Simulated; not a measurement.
Results of PBEsol (plane waves, PAW) for trigonal Te.

Run with plane-wave cutoff 520 eV, 12×12×6 k mesh (along the axes of the cell as run), Fermi–Dirac smearing 0.01 eV, scalar-relativistic PAW data made under PBE.

Cell (measured lattice):

Te is taken in the trigonal space group P3₁21 (No. 152), Pearson symbol hP3. Conventional cell: a = b = 4.4511 Å, c = 5.9262 Å, α = β = 90.00°, γ = 120.00°. Te on 3a is coordinated by 2 Te at 2.890 Å and 4 Te at 3.450 Å (octahedral). (Neighbours: up to the widest gap in distance over summed covalent radii, below 1.35, at either atom.)

Task: What does this level give for the band gap, smallest direct gap on the k points sampled and Γ–Γ gap?

Result: 
band gap: 0.12 eV
smallest direct gap on the k points sampled: 0.15 eV
Γ–Γ gap: 1.92 eV

Measured, for comparison: band gap 0.33 eV (temperature not stated, not corrected to a static lattice, compiled measured gap; kind and temperature not stated; as tabulated in Kothakonda et al. (2022), arXiv:2208.02841).

Note: the atoms are relaxed under PBEsol, with the cell held at the measured lattice (pressure -1.4 GPa).

Spin–orbit coupling is not included; it can close the smallest gap of 0.12 eV.

The computed numbers hold no vibrational or temperature effects.

Cost on a shared machine: around 110 core-seconds (rough).
